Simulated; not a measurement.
# HgTe: computed property card

HgTe:
```cif
data_HgTe
_chemical_formula_sum 'Te1 Hg1'
_space_group_name_H-M_alt 'P 1'
_space_group_IT_number 1
_cell_length_a 4.55001
_cell_length_b 4.55001
_cell_length_c 4.55001
_cell_angle_alpha 60.000
_cell_angle_beta 60.000
_cell_angle_gamma 60.000
loop_
_space_group_symop_operation_xyz
  'x, y, z'
loop_
_atom_site_label
_atom_site_type_symbol
_atom_site_fract_x
_atom_site_fract_y
_atom_site_fract_z
_atom_site_occupancy
Te1 Te 0.75000 0.75000 0.75000 1
Hg1 Hg 0.00000 0.00000 0.00000 1
```

Space group F-43m (No. 216), zinc blende; conventional cell a = 6.435 Å, b = 6.435 Å, c = 6.435 Å, α = 90.00°, β = 90.00°, γ = 90.00°.

Method: DFT-LDA with PAW potentials. Geometry: relaxed at this level of theory. Other levels are named where they apply.

**Cell and energy**

```yaml
volume_per_atom: 33.30 Å³
density: 8.18 g/cm³
Formation energy from the elements (no fitted shifts): -0.12 eV/atom
```

**Electronic structure**

```yaml
electronic_character: no gap, with almost no states at the Fermi level (zero-gap or semimetallic)
Density of states at the Fermi level: 0.01 states/eV per atom (mean over ±0.08 eV)
```

**Mechanics**

```yaml
Bulk modulus (Birch–Murnaghan fit): 47.4 GPa
Pressure derivative B′: 5.1
Elastic constants (relaxed ions, GPa): C11 = 58.7, C12 = 41.8, C44 = 22.5
mechanical_stability: stable (all eigenvalues of C positive)
hill_bulk_and_shear_moduli: 47.4 and 15.2 GPa
Young's modulus: 41.2 GPa
Poisson's ratio: 0.36
debye_temperature_from_the_elastic_constants: 142 K
```

**Phonons**

```yaml
highest_zone_centre_frequency: 116 cm^-1
zone_centre_stability: no imaginary mode at Γ
```

Measured values beside these (the calculation is for a static lattice, so differences also hold thermal and zero-point effects unless the basis says static lattice):

| quantity | measured | LDA | basis and source |
|---|---|---|---|
| a (Å) | 6.460 | 6.435 | room temperature; as given in R. J. Cava, Huiwen Ji, M. K. Fuccillo et al., Journal of Materials Chemistry C (2013), arXiv:1302.1059 |
| B₀ (GPa) | 42.3 | 47.4 | temperature not stated; as given in Cormac Toher, Corey Oses, Jose J. Plata et al., Physical Review Materials (2017), arXiv:1611.05714 |
| K_Hill (GPa) | 42.3 | 47.4 | temperature not stated; as given in Cormac Toher, Corey Oses, Jose J. Plata et al., Physical Review Materials (2017), arXiv:1611.05714 |
| G_Hill (GPa) | 14.7 | 15.2 | temperature not stated; as given in Cormac Toher, Corey Oses, Jose J. Plata et al., Physical Review Materials (2017), arXiv:1611.05714 |
| C11 (GPa) | 53.6 | 58.7 | temperature not stated; as given in arXiv:1811.08464 |
| C12 (GPa) | 36.6 | 41.8 | temperature not stated; as given in arXiv:1811.08464 |
| C44 (GPa) | 21.2 | 22.5 | temperature not stated; as given in arXiv:1811.08464 |
| ΔH_f (eV/atom) | -0.22 | -0.12 | room temperature; 298 K; sources disagree; as given in Yubo Zhang, Daniil A. Kitchaev, Julia Yang et al., npj Computational Materials (2018), doi:10.1038/s41524-018-0065-z |

The LDA relaxation kept the symmetry of its start. As this level gives no gap, shear constants depend on the k-mesh and smearing (Fermi–Dirac, 0.1 eV here). As this level gives no gap, phonon frequencies hold no LO–TO term and depend on the k-mesh and smearing (Fermi–Dirac, 0.1 eV here). The references are the lowest solids computed at this level, not always the standard phases. Spin–orbit coupling is left out wherever it is not named.

Potentials: the later of the program's two PAW sets.
